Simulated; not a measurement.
Question: La$_{2}$O$_{3}$ (La2O3 or Ni2Al3 type, P-3m1) is relaxed with DFT-r²SCAN with PAW potentials. What lattice parameters of the conventional cell result?

Answer: a = 3.935 Å, c = 6.126 Å.

Question: Give the free coordinates with the occupied sites.

Answer: In one choice of origin and axes:

```
atom  site  symmetry       x       y       z
----  ----  --------  ------  ------  ------
La      2d       3m.  0.3333  0.6667  0.2461
O       1a      -3m.  0.0000  0.0000  0.0000
O       2d       3m.  0.6667  0.3333  0.3539
```

Question: Is it a metal or does it have a gap at this level?

Answer: A gap of 4.23 eV, indirect.

Measured, for comparison: gap (eV) 5.50 [optical gap; temperature not stated; phase assumed; as given in arXiv:1208.0503] against 4.23; a (Å) 3.934 [room temperature; 300 K; as given in Juan A. Santana, Jaron T. Krogel, Paul R. C. Kent et al., The Journal of Chemical Physics (2016), arXiv:1608.06321] against 3.935; c (Å) 6.130 [temperature not stated; as given in arXiv:1107.4261] against 6.126. The calculation is for a static lattice.

Symmetry was held in the r²SCAN relaxation. Scalar-relativistic: spin–orbit coupling is off unless named, which matters more the heavier the elements.

Potentials: the later of the program's two PAW sets.
